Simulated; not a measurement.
# B3 (quartet): from Hartree-Fock to the top rungs at distance B1–B2 = 1.522 Å, 6-31G

Aim: climb from Hartree-Fock through coupled cluster and multireference methods for B3 (quartet) at one geometry and basis, and see what each rung misses.

Computed with an electronic-structure code, Gaussian basis. Level: 6-31G, core rule «outside noble gas», up to 3 orbitals frozen.

The runs, in order: UHF; CCSD(T) on ROHF; CCSD(T) on UHF; BCCD(T) on ROHF; CISD as a restricted active space (open shells left free, so some higher excitations enter); CCSDT(Q) on ROHF; CCSDT(Q) on UHF; CCSDTQ on ROHF; CCSDTQ on UHF; CASSCF and MRCISD+Q, 5 electrons in 5 orbitals; CASSCF and NEVPT2, 5 electrons in 5 orbitals; CASSCF and MRCISD+Q, 9 electrons in 12 orbitals; CASSCF and NEVPT2, 9 electrons in 12 orbitals; Full CI.

4 further runs of the same task are left out: 1 for a known fault of the program, 3 that didn't finish. Runs told in other sessions of the task aren't counted.

**1. The system**

The geometry derives from a PBE0/def2-TZVP stationary point (not a proven minimum). One bond is set to the value named and the two fragments are kept rigid.

3 atoms, charge 0, spin multiplicity 4.

Atoms are counted from 1 here; the program's logs count them from 0.

Bond lengths: B1–B2 1.522 Å, B2–B3 1.522 Å. Angles: B1–B2–B3 180.0°.

In the tables R marks a restricted open-shell determinant and U an unrestricted one; 'valence' is the active space of 9 electrons in 12 orbitals; 'pair' is the active space of 5 electrons in 5 orbitals; energies count from the table's Hartree-Fock row.

**2. UHF**

in.yaml

```yaml
crystal:
  periodic: [false, false, false]
  atoms:
    - {symbol: B, position_ang: [0.000000, 0.000000, 1.521500]}
    - {symbol: B, position_ang: [0.000000, 0.000000, 0.000000]}
    - {symbol: B, position_ang: [0.000000, 0.000000, -1.521500]}
basis:
  gaussian: {orbitals: 6-31G}
magnetization: {spin_polarized: true, initial_magnetization: 3}
hamiltonian: {xc: hf}
output: {orbitals: {seedname: orbitals}}
```

The run is started by

```
dft run in.yaml --threads 1 --pin off --events-out ev --progress --plain --max-ram 2560MiB --backend cpu
```

Standard output:

```text
Functional definition: HF
  name "HF"
  cite "Fock, Z. Phys. 61, 126 (1930) doi:10.1007/BF01340294"
  parent pbe
  exchange = exact_x
  correlation = 0
378 factors; integrals over basis functions are off by at most 1.3e-4 eV
mean field evaluation 1: about -2004.1238 eV, gradient 8.0e0 eV
mean field evaluation 2: about -2004.1347 eV, gradient 8.0e0 eV
mean field evaluation 4: about -2005.0836 eV, gradient 7.4e-1 eV
mean field evaluation 8: about -2005.0989 eV, gradient 6.0e-3 eV
mean field evaluation 16: about -2005.0989 eV, gradient 4.9e-4 eV
mean field evaluation 32: about -2006.7483 eV, gradient 2.4e-2 eV
mean field evaluation 64: about -2006.6361 eV, gradient 1.6e0 eV
mean field evaluation 96: about -2006.7169 eV, gradient 6.9e-2 eV
mean field evaluation 128: about -2000.4921 eV, gradient 1.3e1 eV
mean field evaluation 160: about -2005.4622 eV, gradient 3.4e0 eV
mean field evaluation 192: about -2002.8189 eV, gradient 9.9e0 eV
mean field evaluation 224: about -2001.4675 eV, gradient 4.7e0 eV
mean field evaluation 256: about -2005.1673 eV, gradient 3.0e-1 eV
mean field evaluation 288: about -2006.2252 eV, gradient 2.7e0 eV
mean field evaluation 320: about -2006.5341 eV, gradient 6.4e-1 eV
mean field evaluation 352: about -1994.2932 eV, gradient 1.3e1 eV
mean field -2006.74832983 eV, -73.7466408984 hartree, gradient 2.1e-5 eV, S^2 4.401894; 12 other end points of the search recorded, 0 dependent functions left out
reference -2006.74832983 eV, -73.7466408984 hartree; 9, 6 occupied and 18, 21 virtual orbitals, 378 factors
Total energy: -2006.74832983 eV, -73.7466408984 hartree
```

Wall time 0.74 s (1 thread of AMD EPYC 7R13, shared host).

From the report: ⟨S²⟩ of the determinant 4.402 (pure quartet: 3.75). The determinant of HF (⟨S²⟩ 4.40) is far from a pure spin state, so its energy mixes those of several spin states; that is harmless only where they are near-degenerate.

**3. CCSD(T) on ROHF**

in.yaml: that of step 2 with these lines changed.

```diff
@@ -8,4 +8,3 @@
   gaussian: {orbitals: 6-31G}
-magnetization: {spin_polarized: true, initial_magnetization: 3}
-hamiltonian: {xc: hf}
-output: {orbitals: {seedname: orbitals}}
+magnetization: {spin_polarized: false, initial_magnetization: 3}
+correlation: {method: ccsd_t, electrons: outside_noble_gas}
```

Same command.

Standard output, shortened:

```text
Functional definition: HF
  name "HF"
  cite "Fock, Z. Phys. 61, 126 (1930) doi:10.1007/BF01340294"
  parent pbe
[...]
378 factors; integrals over basis functions are off by at most 1.3e-4 eV
[...]
mean field -2006.46617906 eV, -73.7362720490 hartree, gradient 1.1e-6 eV, S^2 3.750000; 12 other end points of the search recorded, 0 dependent functions left out
[...]
determinant -2006.46617906 eV, -73.7362720490 hartree, with singles and doubles -2010.45263776 eV, -73.8827717038 hartree
determinant -2006.09910147 eV, -73.7227821961 hartree, with singles and doubles -2009.67199779 eV, -73.8540837143 hartree
determinant -2005.74478937 eV, -73.7097614669 hartree, with singles and doubles -2010.11546860 eV, -73.8703809658 hartree
determinant -2004.94660525 eV, -73.6804287411 hartree, with singles and doubles -2009.66029695 eV, -73.8536537163 hartree
[...]
determinant -2003.47035001 eV, -73.6261773620 hartree, with singles and doubles -2007.83155232 eV, -73.7864485908 hartree
determinant -2006.46617906 eV, -73.7362720490 hartree, with singles and doubles -2010.46475083 eV, -73.8832168511 hartree
determinant -2005.74478937 eV, -73.7097614669 hartree, with singles and doubles -2010.49441038 eV, -73.8843068196 hartree
unrestricted determinant -2006.74832983 eV, -73.7466408984 hartree, S^2 4.4019
3 core orbitals not correlated: weight in the atoms' cores, before any rotation towards them, 1.000 or more for the frozen orbitals, at most 0.000 for the correlated occupied ones
reference -2005.74478937 eV, -73.7097614669 hartree; 6, 3 occupied and 18, 21 virtual orbitals, 378 factors
second order -2.98047889 eV of doubles, -0.14684226 eV of singles
cycle   1  -4.74962073 eV  change    2.8e-7 eV  update   5.3e-6
cycle   2  -4.74961983 eV  change    9.0e-7 eV  update   4.3e-6
perturbative correction -0.54552946 eV, -0.0200478380 hartree
Total energy: -2011.03993867 eV, -73.9043546144 hartree
```

Wall time 2.1 s (1 thread of AMD EPYC 7R13, shared host).

From the report: correlation -5.2951 eV; T1 0.305; largest double amplitude 0.26.

**4. CCSD(T) on UHF**

in.yaml: that of step 3 with these lines changed.

```diff
@@ -8,3 +8,3 @@
   gaussian: {orbitals: 6-31G}
-magnetization: {spin_polarized: false, initial_magnetization: 3}
+magnetization: {spin_polarized: true, initial_magnetization: 3}
 correlation: {method: ccsd_t, electrons: outside_noble_gas}
```

The command is unchanged.

Standard output, shortened:

```text
Functional definition: HF
  name "HF"
  cite "Fock, Z. Phys. 61, 126 (1930) doi:10.1007/BF01340294"
  parent pbe
[...]
378 factors; integrals over basis functions are off by at most 1.3e-4 eV
[...]
mean field -2006.74832983 eV, -73.7466408984 hartree, gradient 1.9e-6 eV, S^2 4.401891; 36 other end points of the search recorded, 0 dependent functions left out
determinant -2006.74832983 eV, -73.7466408984 hartree, with singles and doubles -2010.13647045 eV, -73.8711527698 hartree
determinant -2006.71870226 eV, -73.7455521054 hartree, with singles and doubles -2010.46274394 eV, -73.8831430991 hartree
determinant -2006.71568774 eV, -73.7454413236 hartree, with singles and doubles -2010.43513934 eV, -73.8821286488 hartree
determinant -2006.52109919 eV, -73.7382903265 hartree, with singles and doubles -2010.45437392 eV, -73.8828355068 hartree
[...]
determinant -2006.71870226 eV, -73.7455521054 hartree, with singles and doubles -2010.49062359 eV, -73.8841676575 hartree
determinant -2006.71568774 eV, -73.7454413236 hartree, with singles and doubles -2010.48359697 eV, -73.8839094339 hartree
determinant -2006.52109919 eV, -73.7382903265 hartree, with singles and doubles -2010.46603806 eV, -73.8832641558 hartree
[...]
3 core orbitals not correlated: weight in the atoms' cores, before any rotation towards them, 1.000 or more for the frozen orbitals, at most 0.000 for the correlated occupied ones
reference -2006.52109919 eV, -73.7382903265 hartree; 6, 3 occupied and 18, 21 virtual orbitals, 378 factors
second order -3.23486099 eV of doubles, -0.00000000 eV of singles
cycle   1  -3.94493934 eV  change   -4.7e-7 eV  update   2.0e-6
perturbative correction -0.33378789 eV, -0.0122664787 hartree
WARN: the results are in doubt because among natural orbitals full CI differs from the method by -0.085 eV
Total energy: -2010.79982642 eV, -73.8955306520 hartree
In doubt: among natural orbitals full CI differs from the method by -0.085 eV
```

Wall time 4.8 s (1 thread of AMD EPYC 7R13, shared host).

From the report: ⟨S²⟩ of the determinant 3.758 (pure quartet: 3.75); correlation -4.2787 eV; T1 0.030; largest double amplitude 0.17. Mind the lines of doubt at the end of the log.

**5. BCCD(T) on ROHF**

in.yaml: that of step 4 with these lines changed.

```diff
@@ -8,3 +8,3 @@
   gaussian: {orbitals: 6-31G}
-magnetization: {spin_polarized: true, initial_magnetization: 3}
-correlation: {method: ccsd_t, electrons: outside_noble_gas}
+magnetization: {spin_polarized: false, initial_magnetization: 3}
+correlation: {method: bccd_t, electrons: outside_noble_gas}
```

Same command.

Standard output, shortened:

```text
Functional definition: HF
  name "HF"
  cite "Fock, Z. Phys. 61, 126 (1930) doi:10.1007/BF01340294"
  parent pbe
[...]
378 factors; integrals over basis functions are off by at most 1.3e-4 eV
[...]
mean field -2006.46617906 eV, -73.7362720490 hartree, gradient 1.1e-6 eV, S^2 3.750000; 12 other end points of the search recorded, 0 dependent functions left out
[...]
determinant -2006.46617906 eV, -73.7362720490 hartree, with singles and doubles -2010.45263776 eV, -73.8827717038 hartree
determinant -2006.09910147 eV, -73.7227821961 hartree, with singles and doubles -2009.67199779 eV, -73.8540837143 hartree
determinant -2005.74478937 eV, -73.7097614669 hartree, with singles and doubles -2010.11546860 eV, -73.8703809658 hartree
determinant -2004.94660525 eV, -73.6804287411 hartree, with singles and doubles -2009.66029695 eV, -73.8536537163 hartree
[...]
determinant -2006.46617906 eV, -73.7362720490 hartree, with singles and doubles -2010.46475083 eV, -73.8832168511 hartree
determinant -2005.74478937 eV, -73.7097614669 hartree, with singles and doubles -2010.49441038 eV, -73.8843068196 hartree
unrestricted determinant -2006.74832983 eV, -73.7466408984 hartree, S^2 4.4019
3 core orbitals not correlated: weight in the atoms' cores, before any rotation towards them, 1.000 or more for the frozen orbitals, at most 0.000 for the correlated occupied ones
reference -2005.74478937 eV, -73.7097614669 hartree; 6, 3 occupied and 18, 21 virtual orbitals, 378 factors
second order -2.98047889 eV of doubles, -0.14684226 eV of singles
cycle   1  -4.37172205 eV  change    3.8e-1 eV  update   3.7e-1
[...]
cycle  25  -4.68471523 eV  change   -8.8e-7 eV  update   1.1e-5
perturbative correction -0.36136067 eV, -0.0132797595 hartree
WARN: the results are in doubt because among natural orbitals full CI differs from the method by -0.113 eV
Total energy: -2010.79086527 eV, -73.8952013356 hartree
In doubt: among natural orbitals full CI differs from the method by -0.113 eV
```

Wall time 2.8 s (1 thread of AMD EPYC 7R13, shared host).

From the report: correlation -5.0461 eV; largest double amplitude 0.17. Mind the lines of doubt at the end of the log.

**6. CISD as a restricted active space (open shells left free, so some higher excitations enter)**

in.yaml: that of step 5 with these lines changed.

```diff
@@ -9,2 +9,2 @@
 magnetization: {spin_polarized: false, initial_magnetization: 3}
-correlation: {method: bccd_t, electrons: outside_noble_gas}
+correlation: {active_space: {ras: {orbitals: [3, 3, 18], electrons: 9, max_holes: 2, max_particles: 2}, fixed_orbitals: true}}
```

The command is unchanged.

Standard output:

```text
Functional definition: HF
  name "HF"
  cite "Fock, Z. Phys. 61, 126 (1930) doi:10.1007/BF01340294"
  parent pbe
  exchange = exact_x
  correlation = 0
378 factors; integrals over basis functions are off by at most 1.3e-4 eV
mean field evaluation 1: about -2004.1004 eV, gradient 9.4e0 eV
mean field evaluation 2: about -2004.1098 eV, gradient 9.4e0 eV
mean field evaluation 4: about -2004.9248 eV, gradient 1.2e0 eV
mean field evaluation 8: about -2004.9466 eV, gradient 3.6e-4 eV
mean field evaluation 16: about -2004.9466 eV, gradient 4.6e-4 eV
mean field evaluation 32: about -2004.9466 eV, gradient 7.0e-2 eV
mean field evaluation 64: about -2005.2403 eV, gradient 1.8e0 eV
mean field evaluation 96: about -2006.2762 eV, gradient 1.6e0 eV
mean field -2006.46617906 eV, -73.7362720490 hartree, gradient 1.1e-6 eV, S^2 3.750000; 11 other end points of the search recorded, 0 dependent functions left out
reference -2006.46617906 eV, -73.7362720490 hartree; 9, 6 occupied and 18, 21 virtual orbitals, 378 factors
state -2010.23791433 eV, -73.8748807635 hartree
Total energy: -2010.23791433 eV, -73.8748807635 hartree
```

Wall time 3.2 s (1 thread of AMD EPYC 7R13, shared host).

From the report: 5,183 determinants.

**7. CCSDT(Q) on ROHF**

in.yaml: that of step 6 with these lines changed.

```diff
@@ -9,2 +9,2 @@
 magnetization: {spin_polarized: false, initial_magnetization: 3}
-correlation: {active_space: {ras: {orbitals: [3, 3, 18], electrons: 9, max_holes: 2, max_particles: 2}, fixed_orbitals: true}}
+correlation: {method: ccsdt_q, electrons: outside_noble_gas}
```

Same command.

Standard output, shortened:

```text
Functional definition: HF
  name "HF"
  cite "Fock, Z. Phys. 61, 126 (1930) doi:10.1007/BF01340294"
  parent pbe
[...]
590 factors; integrals over basis functions are off by at most 1.2e-7 eV
[...]
mean field -2006.46621850 eV, -73.7362734982 hartree, gradient 1.1e-6 eV, S^2 3.750000; 12 other end points of the search recorded, 0 dependent functions left out
[...]
determinant -2006.46621850 eV, -73.7362734982 hartree, with singles and doubles -2010.45267682 eV, -73.8827731393 hartree
determinant -2006.09913599 eV, -73.7227834649 hartree, with singles and doubles -2009.67203304 eV, -73.8540850098 hartree
determinant -2005.74482534 eV, -73.7097627885 hartree, with singles and doubles -2010.11552216 eV, -73.8703829341 hartree
determinant -2004.94664075 eV, -73.6804300460 hartree, with singles and doubles -2009.66033377 eV, -73.8536550692 hartree
[...]
determinant -2003.47038593 eV, -73.6261786820 hartree, with singles and doubles -2007.83159183 eV, -73.7864500426 hartree
determinant -2006.46621850 eV, -73.7362734982 hartree, with singles and doubles -2010.46478939 eV, -73.8832182679 hartree
determinant -2005.74482534 eV, -73.7097627885 hartree, with singles and doubles -2010.49445005 eV, -73.8843082772 hartree
unrestricted determinant -2006.74837390 eV, -73.7466425180 hartree, S^2 4.4019
3 core orbitals not correlated: weight in the atoms' cores, before any rotation towards them, 1.000 or more for the frozen orbitals, at most 0.000 for the correlated occupied ones
reference -2005.74482534 eV, -73.7097627885 hartree; 6, 3 occupied and 18, 21 virtual orbitals, 590 factors
second order -2.98048940 eV of doubles, -0.14684265 eV of singles
cycle   1  -3.64843975 eV  change   -5.1e-1 eV  update   1.4e-1
[...]
cycle  40  -5.15897312 eV  change    4.5e-8 eV  update   4.3e-7
perturbative correction -0.12710327 eV, -0.0046709591 hartree
Total energy: -2011.03090173 eV, -73.9040225128 hartree
```

Wall time 8 s (1 thread of AMD EPYC 7R13, shared host).

From the report: correlation -5.2861 eV; T1 0.324; largest double amplitude 0.41.

**8. CCSDT(Q) on UHF**

in.yaml: that of step 7 with these lines changed.

```diff
@@ -8,3 +8,3 @@
   gaussian: {orbitals: 6-31G}
-magnetization: {spin_polarized: false, initial_magnetization: 3}
+magnetization: {spin_polarized: true, initial_magnetization: 3}
 correlation: {method: ccsdt_q, electrons: outside_noble_gas}
```

Launched as before.

Standard output, shortened:

```text
Functional definition: HF
  name "HF"
  cite "Fock, Z. Phys. 61, 126 (1930) doi:10.1007/BF01340294"
  parent pbe
[...]
590 factors; integrals over basis functions are off by at most 1.2e-7 eV
[...]
mean field -2006.74837390 eV, -73.7466425180 hartree, gradient 2.8e-6 eV, S^2 4.401894; 34 other end points of the search recorded, 0 dependent functions left out
determinant -2006.74837390 eV, -73.7466425180 hartree, with singles and doubles -2010.13651833 eV, -73.8711545292 hartree
determinant -2006.71874785 eV, -73.7455537805 hartree, with singles and doubles -2010.46278391 eV, -73.8831445679 hartree
determinant -2006.71573338 eV, -73.7454430010 hartree, with singles and doubles -2010.43517785 eV, -73.8821300641 hartree
determinant -2006.52113936 eV, -73.7382918025 hartree, with singles and doubles -2010.45441303 eV, -73.8828369438 hartree
[...]
determinant -2006.74837390 eV, -73.7466425180 hartree, with singles and doubles -2010.38517855 eV, -73.8802926238 hartree
determinant -2006.71874785 eV, -73.7455537805 hartree, with singles and doubles -2010.49066322 eV, -73.8841691138 hartree
determinant -2006.71573338 eV, -73.7454430010 hartree, with singles and doubles -2010.48363837 eV, -73.8839109553 hartree
determinant -2006.52113936 eV, -73.7382918025 hartree, with singles and doubles -2010.46607684 eV, -73.8832655809 hartree
[...]
3 core orbitals not correlated: weight in the atoms' cores, before any rotation towards them, 1.000 or more for the frozen orbitals, at most 0.000 for the correlated occupied ones
reference -2006.52113936 eV, -73.7382918025 hartree; 6, 3 occupied and 18, 21 virtual orbitals, 590 factors
second order -3.23486748 eV of doubles, -0.00000000 eV of singles
cycle   1  -3.54205412 eV  change   -3.1e-1 eV  update   1.1e-1
[...]
cycle  25  -4.37016868 eV  change   -5.9e-7 eV  update   1.8e-7
perturbative correction -0.03184470 eV, -0.0011702710 hartree
Total energy: -2010.92315273 eV, -73.9000628102 hartree
```

It took 9.5 s on 1 thread of AMD EPYC 7R13, shared host.

From the report: ⟨S²⟩ of the determinant 3.758 (pure quartet: 3.75); correlation -4.4020 eV; T1 0.032; largest double amplitude 0.21.

**9. CCSDTQ on ROHF**

in.yaml: that of step 8 with these lines changed.

```diff
@@ -8,3 +8,3 @@
   gaussian: {orbitals: 6-31G}
-magnetization: {spin_polarized: true, initial_magnetization: 3}
-correlation: {method: ccsdt_q, electrons: outside_noble_gas}
+magnetization: {spin_polarized: false, initial_magnetization: 3}
+correlation: {method: ccsdtq, electrons: outside_noble_gas}
```

The run is started by

```
dft run in.yaml --threads 2 --pin off --events-out ev --progress --plain --max-ram 15360MiB --backend cuda --devices 0, --max-vram 18GiB
```

Standard output, shortened:

```text
Functional definition: HF
  name "HF"
  cite "Fock, Z. Phys. 61, 126 (1930) doi:10.1007/BF01340294"
  parent pbe
[...]
590 factors; integrals over basis functions are off by at most 1.2e-7 eV
[...]
mean field -2006.46621850 eV, -73.7362734982 hartree, gradient 1.1e-6 eV, S^2 3.750000; 12 other end points of the search recorded, 0 dependent functions left out
[...]
determinant -2006.46621850 eV, -73.7362734982 hartree, with singles and doubles -2010.45267501 eV, -73.8827730729 hartree
determinant -2006.09913599 eV, -73.7227834649 hartree, with singles and doubles -2009.67203024 eV, -73.8540849066 hartree
determinant -2005.74482534 eV, -73.7097627885 hartree, with singles and doubles -2010.11551805 eV, -73.8703827831 hartree
determinant -2004.94664075 eV, -73.6804300460 hartree, with singles and doubles -2009.66032850 eV, -73.8536548757 hartree
[...]
determinant -2003.47038593 eV, -73.6261786820 hartree, with singles and doubles -2007.83159200 eV, -73.7864500487 hartree
determinant -2006.46621850 eV, -73.7362734982 hartree, with singles and doubles -2010.46478781 eV, -73.8832182102 hartree
determinant -2005.74482534 eV, -73.7097627885 hartree, with singles and doubles -2010.49444562 eV, -73.8843081146 hartree
unrestricted determinant -2006.74837390 eV, -73.7466425180 hartree, S^2 4.4019
3 core orbitals not correlated: weight in the atoms' cores, before any rotation towards them, 1.000 or more for the frozen orbitals, at most 0.000 for the correlated occupied ones
reference -2005.74482534 eV, -73.7097627885 hartree; 6, 3 occupied and 18, 21 virtual orbitals, 590 factors
second order -2.98048940 eV of doubles, -0.14684265 eV of singles
cycle   1  -3.64844076 eV  change   -5.1e-1 eV  update   1.4e-1
[...]
cycle  44  -5.17613750 eV  change  -9.8e-10 eV  update   9.7e-7
Total energy: -2010.92096283 eV, -73.8999823329 hartree
```

Wall time 39 s (1 × H100 (card shared with other runs) with 2 threads of AMD EPYC 7R13, shared host); peak host memory 0.87 GiB.

From the report: correlation -5.1761 eV; T1 0.325; largest double amplitude 0.43.

[end of part 1 of 2]
